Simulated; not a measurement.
# NaPH2 (triplet): one geometry, many settings at scale of all distances = 1.000

What do other methods and options give for NaPH2 (triplet) at this geometry, and how long do they take?

Method: the settings change from run to run; program: unnamed code, Gaussian basis.

40 further runs of the same task are left out: 19 for a known fault of the program, 14 that didn't finish, 7 set aside as unsound or not needed.

**1. The geometry**

The geometry derives from a PBE0/def2-TZVP stationary point (not a proven minimum). All distances are scaled together.

4 atoms, charge 0, spin multiplicity 3.

Atoms are counted from 1 here; the program's logs count them from 0.

Bond lengths: P1–H3 1.428 Å, P1–H4 1.422 Å. Angles: H3–P1–H4 92.2°.

**2. NEVPT2(8,7)/6-31G**

File in.yaml:

```yaml
crystal:
  periodic: [false, false, false]
  atoms:
    - {symbol: P, position_ang: [0.000000, 0.043087, 1.485539]}
    - {symbol: Na, position_ang: [0.000000, -0.013997, -2.203989]}
    - {symbol: H, position_ang: [0.000000, 0.351389, 2.879640]}
    - {symbol: H, position_ang: [0.000000, -1.356203, 1.740145]}
basis:
  gaussian: {orbitals: 6-31G}
magnetization: {spin_polarized: false, initial_magnetization: 2}
correlation: {method: sc_nevpt2, electrons: outside_noble_gas, active_space: {window: {electrons: 8, orbitals: 7}}}
output: {forces: true}
```

The run is started by

```sh
> dft run in.yaml --threads 1 --pin off --events-out ev --progress --plain --max-ram 2393MiB
```

Output:

```text
Functional definition: HF
  name "HF"
  cite "Fock, Z. Phys. 61, 126 (1930) doi:10.1007/BF01340294"
  parent pbe
  exchange = exact_x
  correlation = 0
336 factors; integrals over basis functions are off by at most 2.5e-4 eV
mean field evaluation 1: about -13704.5782 eV, gradient 7.1e0 eV
mean field evaluation 2: about -13704.6198 eV, gradient 7.2e0 eV
mean field evaluation 4: about -13705.0041 eV, gradient 3.0e-1 eV
mean field evaluation 8: about -13705.0080 eV, gradient 2.2e-2 eV
mean field -13705.00796885 eV, -503.6497532672 hartree, gradient 3.1e-6 eV, S^2 2.000000; 0 other end points of the search recorded, 0 dependent functions left out
reference -13705.00796885 eV, -503.6497532672 hartree; 15, 13 occupied and 15, 17 virtual orbitals, 336 factors
state -13706.11271600 eV, -503.6903519762 hartree
state -13706.11271600 eV, -503.6903519762 hartree; corrected -13706.64942813 eV, -503.7100757831 hartree
the calculation of the forces begins
Total energy: -13706.64942813 eV, -503.7100757831 hartree
Atom 0 at     0.000000     0.043087     1.485539 Å, force    -0.000000     0.597334    -0.783082 eV/Å
Atom 1 at     0.000000    -0.013997    -2.203989 Å, force     0.000000     0.015901    -0.031914 eV/Å
Atom 2 at     0.000000     0.351389     2.879640 Å, force     0.000000     0.331161     0.761980 eV/Å
Atom 3 at     0.000000    -1.356203     1.740145 Å, force     0.000000    -0.944395     0.053016 eV/Å
Dipole moment:     0.000000    -0.006776     0.585592 e Å
```

Run time: 1 s. Hardware: 1 thread of AMD EPYC 9B45, shared host.

From the report: 600 determinants; active occupations 2.00, 1.97, 1.96, 1.00, 1.00, 0.04, 0.03.

**3. CISD/6-31G***

in.yaml, as its differences from that of step 2:

```diff
@@ -8,5 +8,6 @@
 basis:
-  gaussian: {orbitals: 6-31G}
+  gaussian: {orbitals: "6-31G*"}
 magnetization: {spin_polarized: false, initial_magnetization: 2}
-correlation: {method: sc_nevpt2, electrons: outside_noble_gas, active_space: {window: {electrons: 8, orbitals: 7}}}
+correlation: {active_space: {ras: {orbitals: [3, 2, 27], electrons: 8, max_holes: 2, max_particles: 2}, fixed_orbitals: true}}
+scf: {lower_state_search: full}
 output: {forces: true}
```

The command is unchanged.

Output, shortened:

```text
Functional definition: HF
  name "HF"
  cite "Fock, Z. Phys. 61, 126 (1930) doi:10.1007/BF01340294"
  parent pbe
[...]
388 factors; integrals over basis functions are off by at most 9.7e-4 eV
[...]
mean field -13705.96081765 eV, -503.6847698148 hartree, gradient 1.6e-6 eV, S^2 2.000000; 5 other end points of the search recorded, 0 dependent functions left out
reference -13705.96081765 eV, -503.6847698148 hartree; 15, 13 occupied and 27, 29 virtual orbitals, 388 factors
state -13709.00755284 eV, -503.7967352678 hartree
[...]
Total energy: -13709.00755284 eV, -503.7967352678 hartree
Atom 0 at     0.000000     0.043087     1.485539 Å, force     0.000000    -0.002932     0.091090 eV/Å
Atom 1 at     0.000000    -0.013997    -2.203989 Å, force     0.000000     0.011633    -0.026650 eV/Å
Atom 2 at     0.000000     0.351389     2.879640 Å, force     0.000000     0.063307    -0.037884 eV/Å
Atom 3 at     0.000000    -1.356203     1.740145 Å, force    -0.000000    -0.072009    -0.026556 eV/Å
Dipole moment:     0.000000     0.012812     0.472129 e Å
```

Run time: 0.93 s. Hardware: 1 thread of AMD EPYC 9B45, shared host.

From the report: 31,740 determinants.

**4. CCSDT on ROHF/STO-3G**

File in.yaml:

```yaml
crystal:
  periodic: [false, false, false]
  atoms:
    - {symbol: P, position_ang: [0.000000, 0.043087, 1.485539]}
    - {symbol: Na, position_ang: [0.000000, -0.013997, -2.203989]}
    - {symbol: H, position_ang: [0.000000, 0.351389, 2.879640]}
    - {symbol: H, position_ang: [0.000000, -1.356203, 1.740145]}
basis:
  gaussian: {orbitals: STO-3G, fitting: {mean_field: def2-universal-jkfit}}
magnetization: {spin_polarized: false, initial_magnetization: 2}
correlation: {method: ccsdt, electrons: outside_noble_gas}
scf: {omitted_lower_state_checks: [cluster_reference]}
```

The command is unchanged.

Output, shortened:

```text
Functional definition: HF
  name "HF"
  cite "Fock, Z. Phys. 61, 126 (1930) doi:10.1007/BF01340294"
  parent pbe
[...]
276 factors; integrals over basis functions are off by at most 8.1e-3 eV
[...]
mean field -13542.97958669 eV, -497.6953200494 hartree, gradient 1.1e-6 eV, S^2 2.000000; 0 other end points of the search recorded, 0 dependent functions left out
10 core orbitals not correlated: weight in the atoms' cores, before any rotation towards them, 1.000 or more for the frozen orbitals, at most 0.000 for the correlated occupied ones
reference -13542.97958669 eV, -497.6953200494 hartree; 5, 3 occupied and 5, 7 virtual orbitals, 276 factors
second order -0.78249986 eV of doubles, -0.02111609 eV of singles
cycle   1  -1.07479768 eV  change   -2.7e-1 eV  update   4.5e-2
[...]
cycle  11  -1.24103367 eV  change   -2.7e-7 eV  update   7.3e-7
Total energy: -13544.22062035 eV, -497.7409271956 hartree
Checks for a lower state left out: cluster_reference
```

It took 0.33 s on 1 thread of AMD EPYC 9B45, shared host.

From the report: correlation -1.2410 eV; T1 0.011; largest double amplitude 0.08.

**5. NEVPT2(6,6)/6-31G**

File in.yaml:

```yaml
crystal:
  periodic: [false, false, false]
  atoms:
    - {symbol: P, position_ang: [0.000000, 0.043087, 1.485539]}
    - {symbol: Na, position_ang: [0.000000, -0.013997, -2.203989]}
    - {symbol: H, position_ang: [0.000000, 0.351389, 2.879640]}
    - {symbol: H, position_ang: [0.000000, -1.356203, 1.740145]}
basis:
  gaussian: {orbitals: 6-31G}
magnetization: {spin_polarized: false, initial_magnetization: 2}
correlation: {method: sc_nevpt2, electrons: all, active_space: {window: {electrons: 6, orbitals: 6}, states: [{multiplicity: 3, weights: [0.5, 1, 0.5, 1]}]}}
scf: {lower_state_search: full}
```

The command is unchanged.

Output, shortened:

```text
Functional definition: HF
  name "HF"
  cite "Fock, Z. Phys. 61, 126 (1930) doi:10.1007/BF01340294"
  parent pbe
[...]
589 factors; integrals over basis functions are off by at most 2.2e-7 eV
[...]
mean field -13705.00806485 eV, -503.6497567951 hartree, gradient 2.9e-6 eV, S^2 2.000000; 5 other end points of the search recorded, 0 dependent functions left out
reference -13705.00806485 eV, -503.6497567951 hartree; 15, 13 occupied and 15, 17 virtual orbitals, 589 factors
state -13704.99681970 eV, -503.6493435436 hartree
state -13703.19082051 eV, -503.5829742972 hartree
state -13703.15866939 eV, -503.5817927655 hartree
state -13702.10417371 eV, -503.5430407641 hartree
state -13704.99681970 eV, -503.6493435436 hartree; corrected -13706.39707144 eV, -503.7008018459 hartree
state -13703.19082051 eV, -503.5829742972 hartree; corrected -13704.58213028 eV, -503.6341039883 hartree
state -13703.15866939 eV, -503.5817927655 hartree; corrected -13704.54473431 eV, -503.6327297118 hartree
state -13702.10417371 eV, -503.5430407641 hartree; corrected -13703.54080845 eV, -503.5958361170 hartree
Total energy: -13704.53128054 eV, -503.6322352947 hartree
```

Run time: 0.99 s. Hardware: 1 thread of AMD EPYC 9B45, shared host.

From the report: 192 determinants; active occupations (of the averaged states) 2.00, 1.67, 1.33, 0.50, 0.33, 0.17.

**6. CCSD on ROHF/def2-SVP**

File in.yaml:

```yaml
crystal:
  periodic: [false, false, false]
  atoms:
    - {symbol: P, position_ang: [0.000000, 0.043087, 1.485539]}
    - {symbol: Na, position_ang: [0.000000, -0.013997, -2.203989]}
    - {symbol: H, position_ang: [0.000000, 0.351389, 2.879640]}
    - {symbol: H, position_ang: [0.000000, -1.356203, 1.740145]}
basis:
  gaussian: {orbitals: def2-SVP}
magnetization: {spin_polarized: false, initial_magnetization: 2}
correlation: {method: ccsd, electrons: valence}
```

Same command.

Output, shortened:

```text
Functional definition: HF
  name "HF"
  cite "Fock, Z. Phys. 61, 126 (1930) doi:10.1007/BF01340294"
  parent pbe
[...]
399 factors; integrals over basis functions are off by at most 1.2e-3 eV
[...]
mean field -13702.30653282 eV, -503.5504773242 hartree, gradient 3.1e-6 eV, S^2 2.000000; 2 other end points of the search recorded, 0 dependent functions left out
determinant -13702.30653282 eV, -503.5504773242 hartree, with singles and doubles -13706.07616958 eV, -503.6890089200 hartree
determinant -13700.25670170 eV, -503.4751474201 hartree, with singles and doubles -13704.01233949 eV, -503.6131645631 hartree
determinant -13700.19302675 eV, -503.4728074088 hartree, with singles and doubles -13703.94902762 eV, -503.6108378946 hartree
6 core orbitals not correlated: weight in the atoms' cores, before any rotation towards them, 1.000 or more for the frozen orbitals, at most 0.000 for the correlated occupied ones
reference -13702.30653282 eV, -503.5504773242 hartree; 9, 7 occupied and 28, 30 virtual orbitals, 399 factors
second order -3.00806384 eV of doubles, -0.07185690 eV of singles
cycle   1  -3.76964854 eV  change   -1.2e-5 eV  update   2.4e-4
[...]
cycle   4  -3.76960425 eV  change    9.7e-6 eV  update   1.9e-5
Total energy: -13706.07613707 eV, -503.6890077253 hartree
```

It took 0.84 s on 1 thread of AMD EPYC 9B45, shared host.

From the report: correlation -3.7696 eV; T1 0.012; largest double amplitude 0.04.

**7. CCSD on UHF/6-31G**

in.yaml, as its differences from that of step 6:

```diff
@@ -8,4 +8,4 @@
 basis:
-  gaussian: {orbitals: def2-SVP}
-magnetization: {spin_polarized: false, initial_magnetization: 2}
+  gaussian: {orbitals: 6-31G}
+magnetization: {spin_polarized: true, initial_magnetization: 2}
 correlation: {method: ccsd, electrons: valence}
```

Same command.

Output, shortened:

```text
Functional definition: HF
  name "HF"
  cite "Fock, Z. Phys. 61, 126 (1930) doi:10.1007/BF01340294"
  parent pbe
[...]
336 factors; integrals over basis functions are off by at most 2.5e-4 eV
[...]
mean field -13705.05586488 eV, -503.6515134137 hartree, gradient 2.6e-6 eV, S^2 2.007693; 2 other end points of the search recorded, 0 dependent functions left out
determinant -13705.05586488 eV, -503.6515134137 hartree, with singles and doubles -13706.89113482 eV, -503.7189583402 hartree
determinant -13703.24199812 eV, -503.5848550398 hartree, with singles and doubles -13705.06920492 eV, -503.6520036514 hartree
determinant -13703.19683235 eV, -503.5831952283 hartree, with singles and doubles -13705.02432812 eV, -503.6503544591 hartree
6 core orbitals not correlated: weight in the atoms' cores, before any rotation towards them, 1.000 or more for the frozen orbitals, at most 0.000 for the correlated occupied ones
reference -13705.05586488 eV, -503.6515134137 hartree; 9, 7 occupied and 15, 17 virtual orbitals, 336 factors
second order -1.35797587 eV of doubles, -0.00000000 eV of singles
cycle   1  -1.83526874 eV  change    1.2e-6 eV  update   2.8e-4
[...]
cycle   5  -1.83530215 eV  change   -1.1e-5 eV  update   6.4e-6
Total energy: -13706.89116702 eV, -503.7189595236 hartree
```

Run time: 0.42 s. Hardware: 1 thread of AMD EPYC 9B45, shared host.

From the report: ⟨S²⟩ of the determinant 2.008 (pure triplet: 2.00); correlation -1.8353 eV; T1 0.006; largest double amplitude 0.04.

**8. BCCD(T) on UHF/def2-SVPD**

in.yaml, as its differences from that of step 7:

```diff
@@ -8,4 +8,6 @@
 basis:
-  gaussian: {orbitals: 6-31G}
+  gaussian: {orbitals: def2-SVPD}
 magnetization: {spin_polarized: true, initial_magnetization: 2}
-correlation: {method: ccsd, electrons: valence}
+hamiltonian: {pseudopotentials: {relativity: scalar}}
+correlation: {method: bccd_t, electrons: outside_noble_gas}
+accuracy: high
```

Launched as before.

Output, shortened:

```text
Functional definition: HF
  name "HF"
  cite "Fock, Z. Phys. 61, 126 (1930) doi:10.1007/BF01340294"
  parent pbe
[...]
1054 factors; integrals over basis functions are off by at most 3.7e-9 eV
[...]
mean field -13727.67584975 eV, -504.4827825253 hartree, gradient 7.1e-8 eV, S^2 2.016988; 3 other end points of the search recorded, 0 dependent functions left out
determinant -13727.67584975 eV, -504.4827825253 hartree, with singles and doubles -13731.55117969 eV, -504.6251982741 hartree
determinant -13725.91771756 eV, -504.4181723592 hartree, with singles and doubles -13729.78563007 eV, -504.5603155219 hartree
determinant -13725.86506961 eV, -504.4162375827 hartree, with singles and doubles -13729.72354484 eV, -504.5580339322 hartree
determinant -13725.52582551 eV, -504.4037705919 hartree, with singles and doubles -13729.47029751 eV, -504.5487272642 hartree
10 core orbitals not correlated: weight in the atoms' cores, before any rotation towards them, 1.000 or more for the frozen orbitals, at most 0.000 for the correlated occupied ones
reference -13727.67584975 eV, -504.4827825253 hartree; 5, 3 occupied and 43, 45 virtual orbitals, 1054 factors
second order -3.13520190 eV of doubles, -0.00000000 eV of singles
cycle   1  -3.86433472 eV  change   -8.7e-2 eV  update   1.7e-2
[...]
cycle  22  -3.86894470 eV  change  -3.4e-11 eV  update  3.9e-10
perturbative correction -0.11073441 eV, -0.0040694145 hartree
Total energy: -13731.65552885 eV, -504.6290330348 hartree
Relativity: scalar
```

It took 2.7 s on 1 thread of AMD EPYC 9B45, shared host; peak memory 0.3 GiB.

From the report: ⟨S²⟩ of the determinant 2.017 (pure triplet: 2.00); correlation -3.9797 eV; largest double amplitude 0.03.

**9. MP2 on ROHF/6-31G**

File in.yaml:

```yaml
crystal:
  periodic: [false, false, false]
  atoms:
    - {symbol: P, position_ang: [0.000000, 0.043087, 1.485539]}
    - {symbol: Na, position_ang: [0.000000, -0.013997, -2.203989]}
    - {symbol: H, position_ang: [0.000000, 0.351389, 2.879640]}
    - {symbol: H, position_ang: [0.000000, -1.356203, 1.740145]}
basis:
  gaussian: {orbitals: 6-31G}
magnetization: {spin_polarized: false, initial_magnetization: 2}
correlation: {method: mp2, electrons: outside_noble_gas}
scf: {lower_state_search: light}
```

The command is unchanged.

Output:

```text
Functional definition: HF
  name "HF"
  cite "Fock, Z. Phys. 61, 126 (1930) doi:10.1007/BF01340294"
  parent pbe
  exchange = exact_x
  correlation = 0
336 factors; integrals over basis functions are off by at most 2.5e-4 eV
mean field evaluation 1: about -13704.5782 eV, gradient 7.1e0 eV
mean field evaluation 2: about -13704.6198 eV, gradient 7.2e0 eV
mean field evaluation 4: about -13705.0041 eV, gradient 3.0e-1 eV
mean field evaluation 8: about -13705.0080 eV, gradient 2.2e-2 eV
mean field -13705.00796885 eV, -503.6497532672 hartree, gradient 3.1e-6 eV, S^2 2.000000; 0 other end points of the search recorded, 0 dependent functions left out
mean field evaluation 16: about -13705.0005 eV, gradient 1.5e0 eV
10 core orbitals not correlated: weight in the atoms' cores, before any rotation towards them, 1.000 or more for the frozen orbitals, at most 0.000 for the correlated occupied ones
reference -13705.00796885 eV, -503.6497532672 hartree; 5, 3 occupied and 15, 17 virtual orbitals, 336 factors
second order -1.32728607 eV of doubles, -0.02631479 eV of singles
Total energy: -13706.36156971 eV, -503.6994971814 hartree
```

Wall time 0.15 s (1 thread of AMD EPYC 9B45, shared host).

**10. MP2 on UHF/def2-SVP**

in.yaml, as its differences from that of step 9:

```diff
@@ -8,5 +8,6 @@
 basis:
-  gaussian: {orbitals: 6-31G}
-magnetization: {spin_polarized: false, initial_magnetization: 2}
+  gaussian: {orbitals: def2-SVP}
+magnetization: {spin_polarized: true, initial_magnetization: 2}
+hamiltonian: {pseudopotentials: {relativity: none}}
 correlation: {method: mp2, electrons: outside_noble_gas}
-scf: {lower_state_search: light}
+output: {forces: true}
```

Same command.

Output, shortened:

```text
Functional definition: HF
  name "HF"
  cite "Fock, Z. Phys. 61, 126 (1930) doi:10.1007/BF01340294"
  parent pbe
[...]
399 factors; integrals over basis functions are off by at most 1.2e-3 eV
[...]
mean field -13702.42863591 eV, -503.5549645301 hartree, gradient 3.0e-6 eV, S^2 2.013580; 0 other end points of the search recorded, 0 dependent functions left out
10 core orbitals not correlated: weight in the atoms' cores, before any rotation towards them, 1.000 or more for the frozen orbitals, at most 0.000 for the correlated occupied ones
reference -13702.42863591 eV, -503.5549645301 hartree; 5, 3 occupied and 28, 30 virtual orbitals, 399 factors
second order -2.92271092 eV of doubles, -0.00000000 eV of singles
[...]
Total energy: -13705.35134683 eV, -503.6623721752 hartree
Atom 0 at     0.000000     0.043087     1.485539 Å, force    -0.000000    -0.105036     0.252309 eV/Å
Atom 1 at     0.000000    -0.013997    -2.203989 Å, force    -0.000000     0.008904    -0.024070 eV/Å
Atom 2 at     0.000000     0.351389     2.879640 Å, force     0.000000     0.020122    -0.179314 eV/Å
Atom 3 at     0.000000    -1.356203     1.740145 Å, force     0.000000     0.076011    -0.048925 eV/Å
Dipole moment:    -0.000000     0.006143     0.461071 e Å
```

Wall time 0.21 s (1 thread of AMD EPYC 9B45, shared host).

From the report: ⟨S²⟩ of the determinant 2.014 (pure triplet: 2.00).

**11. All runs side by side**

Where basis and cores are those of an earlier FCI/6-31G run (-13706.8714 eV), and the state is the same kind, the miss against it is given.

```csv
level,correlated,functions,energy (eV),from FCI (meV),time
"NEVPT2(8,7)/6-31G",outside noble gas,30,-13706.6494,222.0,1 s
CISD/6-31G*,outside noble gas,42,-13709.0076,,0.93 s
CCSDT on ROHF/STO-3G,outside noble gas,20,-13544.2206,,0.33 s
"NEVPT2(6,6)/6-31G (mean of several states)",all,30,-13704.5313,,0.99 s
CCSD on ROHF/def2-SVP,valence,43,-13706.0761,,0.84 s
CCSD on UHF/6-31G,valence,30,-13706.8912,,0.42 s
BCCD(T) on UHF/def2-SVPD (relativity set),outside noble gas,58,-13731.6555,,2.7 s
MP2 on ROHF/6-31G,outside noble gas,30,-13706.3616,509.8,0.15 s
MP2 on UHF/def2-SVP,outside noble gas,43,-13705.3513,,0.21 s
```

**12. Outcome**

```
quantity                                             value
    runs                                                 9
quickest                         MP2 on ROHF/6-31G, 0.15 s
 slowest  BCCD(T) on UHF/def2-SVPD (relativity set), 2.7 s
```

Total energies in different bases, with other cores or another treatment of relativity can't be set against each other. BCCD(T) on UHF/def2-SVPD (relativity set) took 18 times as long as MP2 on ROHF/6-31G; the jobs differ in more than the method. Among the correlated runs with a miss given, it spans +222 to +510 meV.
